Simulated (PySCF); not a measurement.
# SiH3Cl (chlorosilane): B3LYP/aug-cc-pVDZ

Aim: the energy change on altering one bond length of SiH3Cl (chlorosilane) at B3LYP/aug-cc-pVDZ, from 2 runs. 

The calculation is run with PySCF 2.14.0.

3 further runs of the same task are left out: 3 set aside as unsound or not needed. Runs told in other sessions of the task aren't counted.

**Experimental background.**

NIST CCCBDB quotes, for the gas: dipole moment 1.31 D.

The results are compared with them further down.

### Step 1. Starting point

The species is SiH3Cl (5 atoms), meant as a singlet with charge 0. As SMILES, `[SiH3]Cl`. The coordinates come from a PBE0-D4/def2-TZVP relaxation.

Bond lengths: Si1–Cl2 2.054 Å, Si1–H3 1.481 Å, Si1–H4 1.481 Å, Si1–H5 1.481 Å. Angles: Cl2–Si1–H3 108.5°, Cl2–Si1–H4 108.5°, Cl2–Si1–H5 108.5°, H3–Si1–H4 110.4°, H3–Si1–H5 110.4°, H4–Si1–H5 110.4°.

### Step 2. The energy at B3LYP/aug-cc-pVDZ

Contents of job.py:

```python
# [SiH3]Cl
from pyscf import gto, dft

molecule = gto.Mole()
molecule.atom = '''
Si    -0.112000     0.018600    -0.030900
Cl     1.838300    -0.513500     0.329900
H     -0.950900    -0.488300     1.079100
H     -0.534700    -0.585700    -1.314900
H     -0.190800     1.495400    -0.104700
'''
molecule.verbose = 3
molecule.max_memory = 1860
molecule.basis = 'aug-cc-pvdz'
molecule.build()

calc0 = dft.RKS(molecule, xc='b3lyp')
calc0.conv_tol = 1e-10
calc0.grids.level = 5
calc0.kernel()
if not calc0.converged:
    calc0 = calc0.newton().run(calc0.mo_coeff, calc0.mo_occ)

e_tot = calc0.e_tot
print('E = %.10f Eh' % e_tot)
```

Run with:

```bash
$ OMP_NUM_THREADS=1 python job.py
```

What it wrote:

```text
converged SCF energy = -751.571230173124
E = -751.5712301731 Eh
```

Run time: 8.1 s. Hardware: 1 thread of Arm Neoverse V2, shared host; peak memory 0.39 GiB.

### Step 3. The distorted shape at the same level

Contents of run.py:

```python
from pyscf import gto, dft

system = gto.M(
    atom='''
Si      -0.017442      -1.753530       0.057658
Cl       1.932858      -2.285630       0.418458
H       -0.856342      -2.260430       1.167658
H       -0.440142      -2.357830      -1.226342
H       -0.190800       1.495400      -0.104700
''',
    spin=0,
    charge=0,
    verbose=3,
    max_memory=1860,
    basis='aug-cc-pvdz',
)

mf = dft.RKS(system)
mf.xc = 'b3lyp'
mf.conv_tol = 1e-10
mf.grids.level = 5
mf.kernel()
if not mf.converged:
    mf = mf.newton().run(mf.mo_coeff, mf.mo_occ)

energy = mf.e_tot
print('E(%s) = %.9f' % ('B3LYP', energy))
```

Run with:

```bash
$ OMP_NUM_THREADS=1 python run.py
```

What it wrote:

```text
converged SCF energy = -751.412237473695
E(B3LYP) = -751.412237474
```

Run time: 10 s. Hardware: 1 thread of Arm Neoverse V2, shared host; peak memory 0.39 GiB.

### Step 4. Outcome

Level: B3LYP/aug-cc-pVDZ.

```
                                                          quantity          value
                                         first shape: total energy  -751.57123 Eh
                                        first shape: dipole moment         1.38 D
                                          first shape: HOMO energy       -8.77 eV
                                          first shape: LUMO energy       -0.66 eV
                                        first shape: HOMO–LUMO gap        8.12 eV
                                     distorted shape: total energy  -751.41224 Eh
                                    distorted shape: dipole moment         2.45 D
                                      distorted shape: HOMO energy       -6.62 eV
                                      distorted shape: LUMO energy       -4.26 eV
                                    distorted shape: HOMO–LUMO gap        2.35 eV
energy change with the Si1–H5 bond stretched from 1.481 to 3.258 Å       4.326 eV
```

One bond (distorted shape) is far stretched, which a spin-restricted single reference describes badly; a broken-symmetry solution may lie lower. With the Si1–H5 bond stretched from 1.481 to 3.258 Å the energy rises by 4.33 eV (100 kcal/mol). The first shape isn't relaxed at this level, so the change isn't measured from a minimum. A restricted reference can't describe the breaking bond well at this length. Mulliken charges (first shape) run from -0.47 on Si1 to +0.27 on H4; in a basis this large or diffuse they mean little. Experiment gives 1.31 D for the dipole moment (NIST CCCBDB), so the computed value is 0.07 D (5 %) too high. Mulliken charges (distorted shape) run from -0.27 on Cl2 to +0.27 on H4; in a basis this large or diffuse they mean little.
